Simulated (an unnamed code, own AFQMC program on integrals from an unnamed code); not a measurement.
# SiH₃O (doublet): AFQMC on the coupled-cluster ladder at scale of all distances = 2.433, cc-pVDZ

Aim: compute SiH₃O (doublet) with auxiliary-field quantum Monte Carlo on the same integrals as coupled cluster, and set the energies side by side.

The runs use the unnamed code, Gaussian basis, and an in-house AFQMC program on its integrals; all values are calculated; cc-pVDZ, frozen cores.

To be run: PBE (unrestricted); r2SCAN (unrestricted); PBE0 (unrestricted); B3LYP (unrestricted); wB97M-V (unrestricted); B2PLYP (unrestricted); CCSD(T) on UHF; Phaseless AFQMC, CISD trial on UHF; Phaseless AFQMC, single-determinant trial on UHF; CCSD(T) on ROHF.

**1. The system**

The geometry derives from a PBE0/def2-TZVP stationary point (not a proven minimum). All distances are scaled together.

5 atoms, charge 0, spin multiplicity 2.

Atoms are counted from 1 here; the program's logs count them from 0.

No contacts short enough for the rule that draws bonds.

**2. PBE (unrestricted)**

The input, in.yaml:

```yaml
crystal:
  periodic: [false, false, false]
  atoms:
    - {symbol: Si, position_ang: [-0.210756, -0.078528, 1.409040]}
    - {symbol: O, position_ang: [0.215298, 0.242450, -2.575655]}
    - {symbol: H, position_ang: [1.563185, -2.987953, 2.696693]}
    - {symbol: H, position_ang: [1.182379, 2.964819, 2.785536]}
    - {symbol: H, position_ang: [-0.290508, -1.637246, -3.859775]}
basis:
  gaussian: {orbitals: cc-pVDZ}
magnetization: {spin_polarized: true, initial_magnetization: 1}
hamiltonian: {xc: {name: PBE}}
output: {orbitals: {seedname: orbitals}}
```

Launch:

```sh
$ dft run in.yaml --threads 1 --pin off --events-out ev --progress --plain --max-ram 1382MiB
```

Output:

```text
Functional definition: PBE
  name "PBE"
  cite "Perdew, Burke & Ernzerhof, Phys. Rev. Lett. 77, 3865 (1996) doi:10.1103/PhysRevLett.77.3865"
  parent pbe
  parameter kappa = 0.804
  parameter beta = 0.06672455060314922
  exchange = pbe_x(kappa = kappa, mu = beta*pi^2/3)
  correlation = pbe_c(beta = beta)
547 factors; their error is unknown
mean field evaluation 1: about -9918.4923 eV, gradient 6.3e1 eV
mean field evaluation 2: about -9528.8714 eV, gradient 7.7e1 eV
mean field evaluation 4: about -9844.1009 eV, gradient 1.2e2 eV
mean field evaluation 8: about -9951.1589 eV, gradient 6.7e0 eV
mean field evaluation 16: about -9951.7359 eV, gradient 1.4e-1 eV
mean field evaluation 32: about -9951.7416 eV, gradient 7.1e-5 eV
mean field evaluation 64: about -9951.4847 eV, gradient 3.7e-1 eV
mean field evaluation 96: about -9950.6754 eV, gradient 6.1e0 eV
mean field evaluation 128: about -9951.7391 eV, gradient 8.1e-2 eV
mean field evaluation 160: about -9948.4772 eV, gradient 1.0e1 eV
mean field evaluation 192: about -9951.3371 eV, gradient 8.1e-1 eV
mean field evaluation 224: about -9951.6196 eV, gradient 8.7e-1 eV
mean field evaluation 256: about -9948.0021 eV, gradient 2.0e1 eV
mean field evaluation 288: about -9951.7338 eV, gradient 7.0e-1 eV
mean field -9951.74158460 eV, -365.7197577013 hartree, gradient 2.6e-6 eV, S^2 3.313278; 12 other end points of the search recorded, 0 dependent functions left out
reference -9951.74164038 eV, -365.7197597510 hartree; 13, 12 occupied and 34, 35 virtual orbitals, 547 factors
Total energy: -9951.74164038 eV, -365.7197597510 hartree
```

Run time: 12 s. Hardware: 1 thread of Arm Neoverse V2, shared host.

From the report: ⟨S²⟩ of the determinant 3.313 (pure doublet: 0.75). The determinant is far from a pure spin state, so its energy mixes those of several spin states (harmless only where they are near-degenerate, as at dissociation).

**3. r2SCAN (unrestricted)**

in.yaml, as its differences from that of step 2:

```diff
@@ -11,3 +11,2 @@
 magnetization: {spin_polarized: true, initial_magnetization: 1}
-hamiltonian: {xc: {name: PBE}}
-output: {orbitals: {seedname: orbitals}}
+hamiltonian: {xc: {name: r2SCAN}}
```

The command is unchanged.

Output (excerpt; [...] marks lines left out):

```text
Functional definition: r2SCAN
  name "r2SCAN"
  cite "Furness, Kaplan, Ning, Perdew & Sun, J. Phys. Chem. Lett. 11, 8208 (2020) doi:10.1021/acs.jpclett.0c02405"
  cite "Furness, Kaplan, Ning, Perdew & Sun, J. Phys. Chem. Lett. 11, 9248 (2020) doi:10.1021/acs.jpclett.0c03077"
  parent r2scan
[...]
547 factors; their error is unknown
[...]
mean field -9956.37090623 eV, -365.8898821333 hartree, gradient 8.0e-6 eV, S^2 3.389925; 12 other end points of the search recorded, 0 dependent functions left out
reference -9956.37092343 eV, -365.8898827653 hartree; 13, 12 occupied and 34, 35 virtual orbitals, 547 factors
Total energy: -9956.37092343 eV, -365.8898827653 hartree
```

It took 30 s on 1 thread of Arm Neoverse V2, shared host.

From the report: ⟨S²⟩ of the determinant 3.390 (pure doublet: 0.75). The determinant is far from a pure spin state, so its energy mixes those of several spin states (harmless only where they are near-degenerate, as at dissociation).

**4. PBE0 (unrestricted)**

in.yaml, as its differences from that of step 3:

```diff
@@ -11,2 +11,3 @@
 magnetization: {spin_polarized: true, initial_magnetization: 1}
-hamiltonian: {xc: {name: r2SCAN}}
+hamiltonian: {xc: {name: PBE0}}
+output: {orbitals: {seedname: orbitals}}
```

Launched as before.

Output (excerpt; [...] marks lines left out):

```text
Functional definition: PBE0
  name "PBE0"
  cite "Adamo & Barone, J. Chem. Phys. 110, 6158 (1999) doi:10.1063/1.478522"
  cite "Perdew, Burke & Ernzerhof, Phys. Rev. Lett. 77, 3865 (1996) doi:10.1103/PhysRevLett.77.3865"
  parent pbe
[...]
450 factors; integrals over basis functions are off by at most 7.7e-4 eV
[...]
mean field -9952.66278432 eV, -365.7536111665 hartree, gradient 5.2e-6 eV, S^2 3.542374; 12 other end points of the search recorded, 0 dependent functions left out
reference -9952.66282684 eV, -365.7536127293 hartree; 13, 12 occupied and 34, 35 virtual orbitals, 450 factors
Total energy: -9952.66282684 eV, -365.7536127293 hartree
```

Run time: 19 s. Hardware: 1 thread of Arm Neoverse V2, shared host.

From the report: ⟨S²⟩ of the determinant 3.542 (pure doublet: 0.75). The determinant is far from a pure spin state, so its energy mixes those of several spin states (harmless only where they are near-degenerate, as at dissociation).

**5. B3LYP (unrestricted)**

in.yaml, as its differences from that of step 4:

```diff
@@ -11,3 +11,2 @@
 magnetization: {spin_polarized: true, initial_magnetization: 1}
-hamiltonian: {xc: {name: PBE0}}
-output: {orbitals: {seedname: orbitals}}
+hamiltonian: {xc: {name: B3LYP}}
```

Same command.

Output (excerpt; [...] marks lines left out):

```text
Functional definition: B3LYP
  name "B3LYP"
  cite "Stephens, Devlin, Chabalowski & Frisch, J. Phys. Chem. 98, 11623 (1994) doi:10.1021/j100096a001"
  cite "Becke, Phys. Rev. A 38, 3098 (1988) doi:10.1103/PhysRevA.38.3098"
  cite "Lee, Yang & Parr, Phys. Rev. B 37, 785 (1988) doi:10.1103/PhysRevB.37.785"
  cite "Vosko, Wilk & Nusair, Can. J. Phys. 58, 1200 (1980) doi:10.1139/p80-159"
[...]
450 factors; integrals over basis functions are off by at most 7.7e-4 eV
[...]
mean field -9958.82360563 eV, -365.9800171737 hartree, gradient 2.7e-6 eV, S^2 3.402991; 12 other end points of the search recorded, 0 dependent functions left out
reference -9958.82395647 eV, -365.9800300668 hartree; 13, 12 occupied and 34, 35 virtual orbitals, 450 factors
Total energy: -9958.82395647 eV, -365.9800300668 hartree
```

It took 13 s on 1 thread of Arm Neoverse V2, shared host.

From the report: ⟨S²⟩ of the determinant 3.403 (pure doublet: 0.75). The determinant is far from a pure spin state, so its energy mixes those of several spin states (harmless only where they are near-degenerate, as at dissociation).

**6. wB97M-V (unrestricted)**

in.yaml, as its differences from that of step 5:

```diff
@@ -11,2 +11,3 @@
 magnetization: {spin_polarized: true, initial_magnetization: 1}
-hamiltonian: {xc: {name: B3LYP}}
+hamiltonian: {xc: {name: wB97M-V}}
+output: {orbitals: {seedname: orbitals}}
```

Launched as before.

Output (excerpt; [...] marks lines left out):

```text
Functional definition: wB97M-V
  name "wB97M-V"
  cite "Mardirossian & Head-Gordon, J. Chem. Phys. 144, 214110 (2016) doi:10.1063/1.4952647"
  cite "Becke, J. Chem. Phys. 107, 8554 (1997) doi:10.1063/1.475007"
  cite "Vydrov & Van Voorhis, J. Chem. Phys. 133, 244103 (2010) doi:10.1063/1.3521275"
  # Of w^i u^j: cxij and so on, Table III.
[...]
  gx(w, u) = 1 - cx + cx01*u + cx10*w
  gss(w, u) = css00 + css04*u^4 + css10*w + css20*w^2 + css43*w^4*u^3
  gos(w, u) = cos00 + cos10*w + (cos20 + cos21*u)*w^2 + (cos60 + cos61*u)*w^6
[...]
      + integral(e_c_pw_mod_opposite_spin*gos(b97_w_opposite, b97_u_opposite)) + vv10(b, c)
450 factors; integrals over basis functions are off by at most 7.7e-4 eV
148 factors; integrals over basis functions are off by at most 8.6e-5 eV
[...]
mean field -9956.27313809 eV, -365.8862892206 hartree, gradient 8.4e-6 eV, S^2 3.549702; 12 other end points of the search recorded, 0 dependent functions left out
reference -9956.27318557 eV, -365.8862909652 hartree; 13, 12 occupied and 34, 35 virtual orbitals, 450 factors
Total energy: -9956.27318557 eV, -365.8862909652 hartree
```

Wall time 96 s (1 thread of Arm Neoverse V2, shared host).

From the report: ⟨S²⟩ of the determinant 3.550 (pure doublet: 0.75). The determinant is far from a pure spin state, so its energy mixes those of several spin states (harmless only where they are near-degenerate, as at dissociation).

**7. B2PLYP (unrestricted)**

in.yaml, as its differences from that of step 6:

```diff
@@ -11,3 +11,3 @@
 magnetization: {spin_polarized: true, initial_magnetization: 1}
-hamiltonian: {xc: {name: wB97M-V}}
-output: {orbitals: {seedname: orbitals}}
+hamiltonian: {xc: {name: B2PLYP}}
+correlation: {electrons: outside_noble_gas}
```

Same command.

Output (excerpt; [...] marks lines left out):

```text
Functional definition: B2PLYP
  name "B2PLYP"
  cite "Grimme, J. Chem. Phys. 124, 034108 (2006) doi:10.1063/1.2148954"
  cite "Becke, Phys. Rev. A 38, 3098 (1988) doi:10.1103/PhysRevA.38.3098"
  cite "Lee, Yang & Parr, Phys. Rev. B 37, 785 (1988) doi:10.1103/PhysRevB.37.785"
[...]
450 factors; integrals over basis functions are off by at most 7.7e-4 eV
[...]
mean field -9951.69548754 eV, -365.7180636656 hartree, gradient 3.4e-8 eV, S^2 3.615282; 12 other end points of the search recorded, 0 dependent functions left out
6 core orbitals not correlated: weight in the atoms' cores, before any rotation towards them, 1.000 or more for the frozen orbitals, at most 0.000 for the correlated occupied ones
reference -9951.69570922 eV, -365.7180718122 hartree; 7, 6 occupied and 34, 35 virtual orbitals, 450 factors
second order -4.97122263 eV of doubles, -0.00000000 eV of singles
Total energy: -9953.03793933 eV, -365.7673978589 hartree
```

It took 22 s on 1 thread of Arm Neoverse V2, shared host.

From the report: ⟨S²⟩ of the determinant 3.615 (pure doublet: 0.75). The determinant is far from a pure spin state, so its energy mixes those of several spin states (harmless only where they are near-degenerate, as at dissociation).

**8. CCSD(T) on UHF**

in.yaml, as its differences from that of step 7:

```diff
@@ -11,3 +11,2 @@
 magnetization: {spin_polarized: true, initial_magnetization: 1}
-hamiltonian: {xc: {name: B2PLYP}}
-correlation: {electrons: outside_noble_gas}
+correlation: {method: ccsd_t, electrons: outside_noble_gas, hamiltonian_folder: ham}
```

Same command.

Output (excerpt; [...] marks lines left out):

```text
Functional definition: HF
  name "HF"
  cite "Fock, Z. Phys. 61, 126 (1930) doi:10.1007/BF01340294"
  parent pbe
[...]
450 factors; integrals over basis functions are off by at most 7.7e-4 eV
[...]
mean field -9936.03652282 eV, -365.1426073260 hartree, gradient 2.3e-6 eV, S^2 3.700516; 22 other end points of the search recorded, 0 dependent functions left out
determinant -9936.03652282 eV, -365.1426073260 hartree, with singles and doubles -9941.01367625 eV, -365.3255143413 hartree
determinant -9936.03487102 eV, -365.1425466238 hartree, with singles and doubles -9941.01155596 eV, -365.3254364217 hartree
determinant -9936.00441431 eV, -365.1414273601 hartree, with singles and doubles -9940.99312471 eV, -365.3247590861 hartree
determinant -9936.00269302 eV, -365.1413641040 hartree, with singles and doubles -9940.99084541 eV, -365.3246753231 hartree
[...]
determinant -9935.87719289 eV, -365.1367520591 hartree, with singles and doubles -9940.86279555 eV, -365.3199695776 hartree
determinant -9934.68363356 eV, -365.0928895628 hartree, with singles and doubles -9939.91813376 eV, -365.2852538974 hartree
determinant -9935.98628289 eV, -365.1407610430 hartree, with no singles and doubles
determinant -9935.87719289 eV, -365.1367520591 hartree, with no singles and doubles
6 core orbitals not correlated: weight in the atoms' cores, before any rotation towards them, 1.000 or more for the frozen orbitals, at most 0.000 for the correlated occupied ones
reference -9936.03652282 eV, -365.1426073260 hartree; 7, 6 occupied and 34, 35 virtual orbitals, 450 factors
second order -4.05360254 eV of doubles, -0.00000000 eV of singles
cycle   1  -5.01666730 eV  change   -1.2e-7 eV  update   8.7e-6
perturbative correction -0.06269314 eV, -0.0023039304 hartree
WARN: the results are in doubt because among natural orbitals the method converges to other amplitudes
Total energy: -9941.11588326 eV, -365.3292703793 hartree
In doubt: among natural orbitals the method converges to other amplitudes
```

Run time: 2 min. Hardware: 1 thread of Arm Neoverse V2, shared host.

From the report: ⟨S²⟩ of the determinant 3.701 (pure doublet: 0.75); correlation -5.0794 eV; T1 0.015; largest double amplitude 0.10. The determinant is far from a pure spin state, so its energy mixes those of several spin states (harmless only where they are near-degenerate, as at dissociation). Mind the lines of doubt at the end of the log.

This run also writes the integrals to the folder ham.

(Part 1 of 2 ends here.)
